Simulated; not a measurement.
## Chalcopyrite ZnSiP₂: properties by level of theory

Reference values: lattice constant a 5.399 Å (measured, 293 K, not corrected to a static lattice; as tabulated in Martinez et al. (2015), arXiv:1506.05371); lattice parameter c 10.450 Å (measured, 293 K, no zero-point or thermal correction; as tabulated in Martinez et al. (2015), arXiv:1506.05371); band gap 2.1 eV (measured, temperature not stated, not corrected to a static lattice, single crystal, optical, our sources range from 2.07 to 2.30; as tabulated in Martinez et al. (2015), arXiv:1506.05371).

```
level (code)         lattice constant a (Å)  c axis length (Å)  cohesive energy (eV/atom)  band gap (eV)
-------------------  ----------------------  -----------------  -------------------------  -------------
revPBE                         ___             10.593                        ___            ___
RPBE                         5.468                ___                        ___           1.49
PBE-D3(BJ)                   5.353                ___                       3.84            ___
rVV10                          ___             10.579                        ___            ___
HSE06                        5.402             10.466                        ___            ___
```

Some entries are withheld; supply them.


- revPBE, lattice constant a (Å): 5.454
- revPBE, cohesive energy (eV/atom): 3.18
- revPBE, band gap (eV): 1.45
- RPBE, c axis length (Å): 10.613
- RPBE, cohesive energy (eV/atom): 3.13
- PBE-D3(BJ), c axis length (Å): 10.416
- PBE-D3(BJ), band gap (eV): 1.27
- rVV10, lattice constant a (Å): 5.435
- rVV10, cohesive energy (eV/atom): 3.56
- rVV10, band gap (eV): 1.39
- HSE06, cohesive energy (eV/atom): 3.50
- HSE06, band gap (eV): 2.01

Differences from the reference values (errors of the level alone only where the reference is corrected to a static lattice):

| level | lattice constant a (%) | lattice parameter c (%) | band gap (eV) |
|---|---|---|---|
| revPBE | +1.02 | +1.37 | -0.65 |
| RPBE | +1.28 | +1.56 | -0.61 |
| PBE-D3(BJ) | -0.85 | -0.33 | -0.83 |
| rVV10 | +0.67 | +1.23 | -0.71 |
| HSE06 | +0.06 | +0.15 | -0.09 |

Nearest: lattice constant a, not ranked (reference at room or unstated temperature); lattice parameter c, not ranked (reference at room or unstated temperature); band gap, HSE06.

Computed values are for a static lattice.  Each level is taken at its own relaxed cell. Cutoffs and k meshes differ between the levels. The program's density-functional and Hartree–Fock values are scalar-relativistic unless marked +SOC, with PAW data made under PBE.

The program's density-functional and Hartree–Fock values are scalar-relativistic unless marked +SOC, with PAW data made under PBE.

Differences are worked out from the printed values.

Free atoms are spin-polarised, in the lowest state found; at levels without +SOC their spin–orbit coupling is left out.
